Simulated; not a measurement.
**BaS: computed property card**

BaS:
```cif
data_BaS
_chemical_formula_sum 'Ba1 S1'
_space_group_name_H-M_alt 'P 1'
_space_group_IT_number 1
_cell_length_a 4.43464
_cell_length_b 4.43464
_cell_length_c 4.43464
_cell_angle_alpha 60.000
_cell_angle_beta 60.000
_cell_angle_gamma 60.000
loop_
_space_group_symop_operation_xyz
  'x, y, z'
loop_
_atom_site_label
_atom_site_type_symbol
_atom_site_fract_x
_atom_site_fract_y
_atom_site_fract_z
_atom_site_occupancy
Ba1 Ba 0.00000 0.00000 0.00000 1
S1 S 0.50000 0.50000 0.50000 1
```

Space group Fm-3m (No. 225), rock salt; conventional cell a = 6.2715 Å, b = 6.2715 Å, c = 6.2715 Å, α = 90.00°, β = 90.00°, γ = 90.00°.

Method: plane-wave PAW LDA. The cell and atoms are relaxed at this level. Other levels are named where they apply.

### Cell and energy

| Quantity | Value |
|---|---|
| Volume per atom | 30.83 Å³ |
| Density | 4.56 g/cm³ |
| Formation energy from the elements (no fitted shifts) | -2.19 eV/atom |

### Electronic structure

| Property | Result |
|---|---|
| Band gap | 1.91 eV (indirect) |
| Valence-band maximum | at Γ |
| Conduction-band minimum | at X (3 equivalent valleys) |
| Smallest direct gap on the standard path | 1.98 eV |
| Electron effective mass | 0.31, 0.31, 1.3 mₑ (principal values) |
| Hole effective mass, band 1 of 3 at the edge | 2.6 along [100], 2.6 along [110], 0.72 along [111] (mₑ) |
| Hole effective mass, band 2 of 3 at the edge | 2.6 along [100], 0.53 along [110], 0.72 along [111] (mₑ) |
| Hole effective mass, band 3 of 3 at the edge | 0.20 along [100], 0.29 along [110], 0.34 along [111] (mₑ) |

### Mechanics

| Property | Value |
|---|---|
| Bulk modulus (Birch–Murnaghan fit) | 50.8 GPa |
| Pressure derivative B′ | 4.5 |
| Elastic constants (relaxed ions, GPa) | C11 = 116, C12 = 18.3, C44 = 18.3 |
| Mechanical stability | stable (all eigenvalues of C positive) |
| Hill bulk and shear moduli | 50.8 and 27.5 GPa |
| Young's modulus | 69.8 GPa |
| Poisson's ratio | 0.27 |
| Debye temperature from the elastic constants | 259 K |

### Dielectric response

| Item | Value |
|---|---|
| Electronic dielectric constant ε∞ (DFPT) | 5.13 |
| Static dielectric constant ε0 (ions relaxed, cell fixed) | 14.4 |
| Born charges (a third of the trace) | Ba +2.63, S -2.63 e |

### Phonons

| Property | Result |
|---|---|
| Highest zone-centre frequency (without LO–TO term) | 151 cm⁻¹ |
| Zone-centre stability | no imaginary mode at Γ |
| Dynamical stability on the path | stable (no imaginary branch) |
| Zero-point energy | 24.8 meV/atom |
| Vibrational entropy at 300 K | 39.0 J/(K·mol of atoms) |

Measured values beside these (the calculation is for a static lattice, so differences also hold thermal and zero-point effects unless the basis says static lattice):

```tsv
quantity	measured	LDA	basis and source
gap (eV)	3.88	1.91 (no spin–orbit coupling)	optical gap; below room temperature; 113 K; as given in M J Lucero, T M Henderson, G E Scuseria, Journal of Physics Condensed Matter (2012), arXiv:1111.4515
a (Å)	6.389	6.272	room temperature; as given in M J Lucero, T M Henderson, G E Scuseria, Journal of Physics Condensed Matter (2012), arXiv:1111.4515
ω_TO (cm⁻¹)	150	151	temperature not stated; as given in S. C. Rakesh Roshan, N. Yedukondalu, Rajmohan Muthaiah et al., ACS Applied Energy Materials (2021), arXiv:2110.13857
ΔH_f (eV/atom)	-2.38	-2.19	room temperature; 298 K; as given in Yubo Zhang, Daniil A. Kitchaev, Julia Yang et al., npj Computational Materials (2018), doi:10.1038/s41524-018-0065-z
```

Symmetry was held in the LDA relaxation. The references are the lowest solids computed at this level, not always the standard phases. Scalar-relativistic: spin–orbit coupling is off unless named, which matters more the heavier the elements.

Potentials: the later of the program's two PAW sets.
